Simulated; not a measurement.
Chalcopyrite CuGaS2, treated with revPBE (PAW).

Run with plane-wave cutoff 520 eV, 10×10×10 k mesh, Fermi–Dirac smearing 0.01 eV, no spin polarisation, scalar-relativistic PAW data made under PBE.

Shape and atoms are relaxed at each volume.

The direct gap at Γ against volume; x = 100 ln(V/19.666 Å³). One gap is withheld.

```json
[
 {"V (Å³/atom)": "18.880", "x": "-4.08", "gap (eV)": "?"},
 {"V (Å³/atom)": "19.273", "x": "-2.02", "gap (eV)": "0.698"},
 {"V (Å³/atom)": "19.666", "x": "0.00", "gap (eV)": "0.603"},
 {"V (Å³/atom)": "20.060", "x": "1.98", "gap (eV)": "0.513"},
 {"V (Å³/atom)": "20.453", "x": "3.92", "gap (eV)": "0.428"}
]
```

**Question.** Fit a straight line to the rows shown, give the volume deformation potential and predict the withheld gap.

**Answer.** Means of the 4 rows: x̄ = 0.970, ȳ = 0.5605 eV. Σ(x − x̄)(y − ȳ) = -0.8912 and Σ(x − x̄)² = 19.604, so the slope is -0.0455 eV per unit of x, and dE_g/d ln V = -4.5 eV. At x = -4.08: 0.5605 + (-0.0455) × (-4.08 − (0.970)) = 0.790 eV. The run gives 0.799 eV, 0.009 eV above the line, as the curve bends the same way over all rows.

Measured, for comparison: band gap 2.5 eV (temperature not stated, not corrected to a static lattice, direct or pseudo-direct at Γ; as tabulated in Ghosh et al. (2024), arXiv:2401.16805).

Spin–orbit coupling is not included.

Note: the bulk modulus comes from volumes at which shape and atoms were relaxed.
